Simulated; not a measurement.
Rock-salt RbI, treated with PBE+SOC (plane waves, PAW).

Run with plane-wave cutoff 520 eV, 8×8×8 k mesh, Fermi–Dirac smearing 0.01 eV, PAW data made under PBE.

A third-order Birch–Murnaghan fit to the energies gives V0 = 52.523 Å³/atom, B0 = 9.34 GPa, B′ = 4.9.

```tsv
V (Å³/atom)	P (GPa)
49.362	0.676
50.412	…
51.463	0.200
52.513	0.002
53.563	…
54.613	…
55.664	-0.470
```

Problem. Estimate the withheld pressures from this fit; the answers are the runs' own values.

Solution. 
- 50.412, P (GPa): 0.424
- 53.563, P (GPa): -0.174
- 54.613, P (GPa): -0.331

The formula P = (3/2) B0 (x^(7/3) − x^(5/3)) [1 + (3/4)(B′ − 4)(x^(2/3) − 1)] with x = V0/V meets the computed pressures within 0.01 GPa when these rounded values are put in.

Measured, for comparison: bulk modulus 13.1 GPa (4 K, zero-point motion not removed; as tabulated in Doll and Stoll (1998), arXiv:cond-mat/9801031); equilibrium volume per atom 47.89 Å³/atom (low temperature, zero-point motion not removed; as tabulated in Doll and Stoll (1998), arXiv:cond-mat/9801031). Computed (rounded) less measured: bulk modulus -29 %, equilibrium volume per atom +9.7 %.
